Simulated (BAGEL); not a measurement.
**PF3 (phosphorus trifluoride): HF/3-21G (density fitting with qzvpp-jkfit)**

Aim: the vertical electron affinity of PF3 (phosphorus trifluoride) at HF/3-21G (density fitting with qzvpp-jkfit), from 2 runs. 

The calculation is run with BAGEL 1.2.2.

5 further runs of the same task are left out: 2 that didn't finish, 3 set aside as unsound or not needed.

**The experiment to reproduce.**

From NIST CCCBDB, for the gas: dipole moment 1.03 D.

The results are compared with them further down.

## Step 1: Starting point

PF3 has 4 atoms, charge 0, and is taken as a singlet. As SMILES, `FP(F)F`. The coordinates come from a PBE0-D4/def2-TZVP relaxation.

Bond lengths: F1–P2 1.572 Å, P2–F3 1.572 Å, P2–F4 1.572 Å. Angles: F1–P2–F3 97.6°, F1–P2–F4 97.6°, F3–P2–F4 97.6°.

## Step 2: The energy at HF/3-21G (density fitting with qzvpp-jkfit)

Contents of hf.json:

```json
{ "bagel" : [

{
  "title" : "molecule",
  "basis" : "3-21g",
  "df_basis" : "qzvpp-jkfit",
  "angstrom" : true,
  "geometry" : [
    { "atom" : "F", "xyz" : [    0.834400,   -0.663200,    0.874500 ] },
    { "atom" : "P", "xyz" : [   -0.297500,    0.314600,    0.392300 ] },
    { "atom" : "F", "xyz" : [   -1.061900,   -0.696500,   -0.536900 ] },
    { "atom" : "F", "xyz" : [    0.525000,    1.045200,   -0.730000 ] }
  ]
},
{ "title" : "hf" },
{ "title" : "print", "file" : "orbitals.molden", "orbitals" : true }

]}
```

On the command line:

```console
$ BAGEL_NUM_THREADS=1 BAGEL hf.json > hf.out
```

Standard output:

```text
* using 1 threads per process

  ===============================================================
  ===============================================================

  *** Geometry ***

  { "atom" : "F", "xyz" : [      1.576787,     -1.253266,      1.652565 ] },
  { "atom" : "P", "xyz" : [     -0.562194,      0.594508,      0.741340 ] },
  { "atom" : "F", "xyz" : [     -2.006700,     -1.316194,     -1.014594 ] },
  { "atom" : "F", "xyz" : [      0.992106,      1.975142,     -1.379500 ] },

  Number of auxiliary basis functions:      359

  Since a DF basis is specified, we compute 2- and 3-index integrals:
    o Being stored without compression. Storage requirement is 0.005 GB

  Number of basis functions:       40
  Number of electrons      :       42

    * METHOD: MOLECULE                             0.07

  *** RHF ***

  === Nuclear Repulsion ===
   190.7620925007

      * DIIS with orbital gradients will be used.

  === RHF iteration (3-21g) ===
      0       -635.59833941          0.03504195           0.02
      1       -635.72490031          0.02025496           0.02
      2       -635.76983980          0.00132460           0.02
      3       -635.77070805          0.00032031           0.02
      4       -635.77076354          0.00005267           0.02
      5       -635.77076454          0.00000809           0.02
      6       -635.77076457          0.00000140           0.02
      7       -635.77076457          0.00000036           0.02
      8       -635.77076457          0.00000010           0.02
      9       -635.77076457          0.00000004           0.02
     10       -635.77076457          0.00000001           0.02
     11       -635.77076457          0.00000000           0.02
    * SCF iteration converged.

    * Permanent dipole moment:
           (    0.435614,    -0.460713,    -0.574591) a.u.

    * METHOD: HF                                   0.25

    * METHOD: PRINT                                0.00

  ===============================================================
```

It took 0.48 s on 1 thread of Arm Neoverse V2, shared host.

## Step 3: The doublet anion, same level

Contents of input.json:

```json
{ "bagel" : [

{
  "title" : "molecule",
  "basis" : "3-21g",
  "df_basis" : "qzvpp-jkfit",
  "angstrom" : "true",
  "geometry" : [
    { "atom" : "F", "xyz" : [       0.834400,      -0.663200,       0.874500 ] },
    { "atom" : "P", "xyz" : [      -0.297500,       0.314600,       0.392300 ] },
    { "atom" : "F", "xyz" : [      -1.061900,      -0.696500,      -0.536900 ] },
    { "atom" : "F", "xyz" : [       0.525000,       1.045200,      -0.730000 ] }
  ]
},

{
  "title" : "uhf",
  "charge" : -1,
  "nopen" : 1
},

{
  "title" : "print",
  "file" : "orbitals.molden",
  "orbitals" : "true"
}

]}
```

On the command line:

```console
$ BAGEL_NUM_THREADS=1 BAGEL input.json > input.out
```

Standard output:

```text
* using 1 threads per process

  ===============================================================
  ===============================================================

  *** Geometry ***

  { "atom" : "F", "xyz" : [      1.576787,     -1.253266,      1.652565 ] },
  { "atom" : "P", "xyz" : [     -0.562194,      0.594508,      0.741340 ] },
  { "atom" : "F", "xyz" : [     -2.006700,     -1.316194,     -1.014594 ] },
  { "atom" : "F", "xyz" : [      0.992106,      1.975142,     -1.379500 ] },

  Number of auxiliary basis functions:      359

  Since a DF basis is specified, we compute 2- and 3-index integrals:
    o Being stored without compression. Storage requirement is 0.005 GB

  Number of basis functions:       40
  Number of electrons      :       42

    * METHOD: MOLECULE                             0.08

  *** Open-shell HF ***

  === Nuclear Repulsion ===
   190.7620925007

      * DIIS with orbital gradients will be used.

  === UHF iteration (3-21g) ===
      0       -635.45947429          0.06944606           0.04
      1       -635.58312837          0.03677603           0.04
      2       -635.61271474          0.01839678           0.04
      3       -635.62257877          0.00080112           0.04
      4       -635.62270586          0.00013489           0.04
      5       -635.62271210          0.00005438           0.04
      6       -635.62271347          0.00001090           0.04
      7       -635.62271411          0.00000541           0.04
      8       -635.62271443          0.00000449           0.04
      9       -635.62271456          0.00000438           0.04
     10       -635.62271462          0.00000433           0.04
     11       -635.62271467          0.00000433           0.04
     12       -635.62271468          0.00000433           0.04
     13       -635.62271476          0.00000433           0.04
     14       -635.62271478          0.00000434           0.04
     15       -635.62271474          0.00000433           0.04
     16       -635.62271466          0.00000435           0.04
     17       -635.62271518          0.00000424           0.04
     18       -635.62271934          0.00001115           0.04
     19       -635.62271945          0.00001209           0.04
     20       -635.62272060          0.00001429           0.03
     21       -635.62272113          0.00001325           0.03
     22       -635.62272141          0.00000446           0.04
     23       -635.62272287          0.00000818           0.04
     24       -635.62272314          0.00000201           0.03
     25       -635.62272405          0.00001492           0.04
     26       -635.62272402          0.00002083           0.04
     27       -635.62272399          0.00000160           0.04
     28       -635.62272408          0.00000132           0.04
     29       -635.62272411          0.00000116           0.04
     30       -635.62272412          0.00000014           0.04
     31       -635.62272412          0.00000008           0.04
     32       -635.62272412          0.00000005           0.04
     33       -635.62272412          0.00000002           0.04
     34       -635.62272412          0.00000001           0.04
     35       -635.62272412          0.00000001           0.04
    * SCF iteration converged.

    * S^2 (UHF) is 0.7551

    * Permanent dipole moment:
           (   -0.047318,     0.066850,     0.215103) a.u.

    * METHOD: UHF                                  1.38

    * METHOD: PRINT                                0.00

  ===============================================================
```

It took 1.6 s on 1 thread of Arm Neoverse V2, shared host.

## Step 4: What came out

Level: HF/3-21G (density fitting with qzvpp-jkfit).

| quantity | value |
| --- | --- |
| singlet PF3: total energy | -635.77076 Eh |
| singlet PF3: dipole moment | 2.17 D |
| singlet PF3: HOMO energy | -12.76 eV |
| singlet PF3: LUMO energy | 4.45 eV |
| singlet PF3: HOMO–LUMO gap | 17.21 eV |
| doublet anion: total energy | -635.62272 Eh |
| doublet anion: ⟨S²⟩ | 0.755 |
| vertical electron affinity (to the doublet anion) | -4.028 eV |

In words: The anion lies 4.03 eV (389 kJ/mol) above the neutral: the electron isn't bound at this level, and such a value depends on the basis. Without diffuse functions anions come out too high. Hartree–Fock misses the correlation that binds many anions. At HF/3-21G: The measured dipole moment is 1.03 D (NIST CCCBDB); the computed value is 1.14 D (111 %) too high.
